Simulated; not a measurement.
With r²SCAN in a plane-wave PAW code, GeS in the orthorhombic phase (Pnma; Ge on 4c, S on 4c) relaxes to a = 8.335 Å, b = 3.589 Å, c = 5.853 Å. Ge has 3 nearest neighbours from 2.42 Å (trigonal pyramidal); S has 3 nearest neighbours from 2.42 Å (trigonal pyramidal). Against the elements it lies at -21 kJ/mol-atom, with no fitted shifts.

The Kohn–Sham gap is 0.93 eV (indirect). The screened hybrid HSE06 puts the gap at 1.27 eV. Gap from r²SCAN with spin–orbit coupling: 0.92 eV. Electrons at the band edge weigh 0.15, 0.19, 0.72 mₑ (principal values). The hole mass is 0.37, 1.5, 6.3 mₑ (principal values).

An equation-of-state fit gives a bulk modulus of 19.8 GPa. The elastic constants imply a Debye temperature near 247 K. Without the LO–TO term the highest mode at Γ lies at 320 cm^-1. Bader charges are Ge +0.87, S -0.87 e.

Measured, for comparison: gap (eV) 1.65 [room temperature; as given in M. J. van Setten, M. Giantomassi, X. Gonze et al., Physical review. B. (2017), arXiv:1709.07349] against 0.93 (0.92 with spin–orbit coupling); HSE06 1.27. The calculation is for a static lattice.

The cell was relaxed with r²SCAN under the symmetry of its start. The volume moved by 57 % from the start of the relaxation. The references are the lowest solids computed at this level, not always the standard phases. Spin–orbit coupling is left out wherever it is not named.

Potentials: the later of the program's two PAW sets.
